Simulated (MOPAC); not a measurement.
Job for MOPAC: PM6 on SiH4 (SMILES [SiH4]).

```
PM6 1SCF PRECISE CHARGE=0 THREADS=1
H4Si

Si     0.16230435 1     0.04041109 1     3.90100407 1
H      1.56629797 1    -0.40116955 1     3.74879635 1
H     -0.71063668 1    -0.79061875 1     3.04118753 1
H      0.04049443 1     1.45872475 1     3.49779675 1
H     -0.25490484 1    -0.11130408 1     5.31357491 1
```

Program output:

```
*******************************************************************************
 **                                                                           **
 **                              MOPAC v23.2.5                                **
 **                                                                           **
 *******************************************************************************
 ** MOPAC's Digital Object Identifier: https://doi.org/10.5281/zenodo.6511958 **
 **                                                                           **
 ** Please cite the open-source release paper for use of this MOPAC version:  **
 ** J. E. Moussa and J. J. P. Stewart (2026)                                  **
 ** MOPAC: An open-source semiempirical molecular orbital program             **
 ** J. Open Source Softw., 11(119), 8025, https://doi.org/10.21105/joss.08025 **
 *******************************************************************************

                              PM6 CALCULATION RESULTS

 *******************************************************************************
 *  PM6        - The PM6 Hamiltonian to be used
 *
 *
 *
 *                 CHARGE ON SYSTEM = 0
 *
 *
 *
 *  PRECISE    - TIGHTER CRITERIA TO BE USED
 *  1SCF       - DO 1 SCF AND THEN STOP
 *  THREADS=1  - MULTI-THREADING NOT USED
 *  T=         - A TIME OF 172800.0 SECONDS REQUESTED
 *  DUMP=N     - RESTART FILE WRITTEN EVERY 7200.0 SECONDS REQUESTED
 *******************************************************************************
PM6 1SCF PRECISE CHARGE=0 THREADS=1
 H4Si

   ATOM   CHEMICAL          X               Y               Z
  NUMBER   SYMBOL      (ANGSTROMS)     (ANGSTROMS)     (ANGSTROMS)

     1      Si          0.16230435  *   0.04041109  *   3.90100407  *
     2       H          1.56629797  *  -0.40116955  *   3.74879635  *
     3       H         -0.71063668  *  -0.79061875  *   3.04118753  *
     4       H          0.04049443  *   1.45872475  *   3.49779675  *
     5       H         -0.25490484  *  -0.11130408  *   5.31357491  *



          CARTESIAN COORDINATES

    NO.       ATOM           X           Y           Z

     1        Si          0.1623      0.0404      3.9010
     2         H          1.5663     -0.4012      3.7488
     3         H         -0.7106     -0.7906      3.0412
     4         H          0.0405      1.4587      3.4978
     5         H         -0.2549     -0.1113      5.3136

 General Reference for PM6:
 "Optimization of Parameters for Semiempirical Methods V: Modification of NDDO Approximations
 and Application to 70 Elements", J. J. P. Stewart, J. Mol. Mod., 13, 1173-1213 (2007)
 URL: https://link.springer.com/article/10.1007/s00894-007-0233-4

           Empirical Formula: H4 Si  =     5 atoms



      MOLECULAR POINT GROUP   :   Td


      RHF CALCULATION, NO. OF DOUBLY OCCUPIED LEVELS = 4


 -------------------------------------------------------------------------------
 PM6 1SCF PRECISE CHARGE=0 THREADS=1
 H4Si



     1SCF WAS SPECIFIED, SO BFGS WAS NOT USED
     SCF FIELD WAS ACHIEVED


                              PM6 CALCULATION
                                                       MOPAC v23.2.5 Linux




          FINAL HEAT OF FORMATION =          7.19098 KCAL/MOL =      30.08706 KJ/MOL


          COSMO AREA              =         80.06 SQUARE ANGSTROMS
          COSMO VOLUME            =         65.83 CUBIC ANGSTROMS

          IONIZATION POTENTIAL    =         11.756366 EV
          HOMO LUMO ENERGIES (EV) =        -11.756  0.848
          NO. OF FILLED LEVELS    =          4
          MOLECULAR WEIGHT        =         32.1171         POINT GROUP:  Td

          MOLECULAR DIMENSIONS (Angstroms)

            Atom       Atom       Distance
            H     4    H     2     2.41874
            H     5    H     3     2.41514
            H     3    H     2     1.70913


          SCF CALCULATIONS        =          1





   ATOM   CHEMICAL          X               Y               Z
  NUMBER   SYMBOL      (ANGSTROMS)     (ANGSTROMS)     (ANGSTROMS)

     1      Si          0.16230435  *   0.04041109  *   3.90100407  *
     2       H          1.56629797  *  -0.40116955  *   3.74879635  *
     3       H         -0.71063668  *  -0.79061875  *   3.04118753  *
     4       H          0.04049443  *   1.45872475  *   3.49779675  *
     5       H         -0.25490484  *  -0.11130408  *   5.31357491  *

                             CARTESIAN COORDINATES

   1   Si        0.162304350     0.040411090     3.901004070
   2    H        1.566297970    -0.401169550     3.748796350
   3    H       -0.710636680    -0.790618750     3.041187530
   4    H        0.040494430     1.458724750     3.497796750
   5    H       -0.254904840    -0.111304080     5.313574910


           Empirical Formula: H4 Si  =     5 atoms



      MOLECULAR POINT GROUP   :   Td


                  EIGENVALUES
 -19.38956 -11.77292 -11.76774 -11.75637   0.84814   0.85381   0.85517   1.54001
   1.54011   2.98115   4.54267   4.54397   4.54610


              NET ATOMIC CHARGES AND DIPOLE CONTRIBUTIONS

  ATOM NO.   TYPE          CHARGE      No. of ELECS.   s-Pop       p-Pop       d-Pop
    1         Si           0.114509        3.8855     1.23227     2.14022     0.51300
    2          H          -0.028666        1.0287     1.02867
    3          H          -0.028586        1.0286     1.02859
    4          H          -0.028671        1.0287     1.02867
    5          H          -0.028587        1.0286     1.02859
 DIPOLE           X         Y         Z       TOTAL
 POINT-CHG.     0.001     0.000     0.001     0.001
 HYBRID         0.009     0.007     0.004     0.012
 SUM            0.009     0.007     0.004     0.013


          ATOMIC ORBITAL ELECTRON POPULATIONS

     Atom    s        px        py        pz      x^2-y^2     xz        z^2       yz        xy
    1 Si   1.23227   0.71346   0.71336   0.71341   0.14392   0.07676   0.14543   0.07121   0.07568
    2  H   1.02867
    3  H   1.02859
    4  H   1.02867
    5  H   1.02859

 **********************
 *                    *
 * JOB ENDED NORMALLY *
 *                    *
 **********************




 == MOPAC DONE ==
```

The run finished.

Cost: about 0.03 core-seconds (a rough figure).
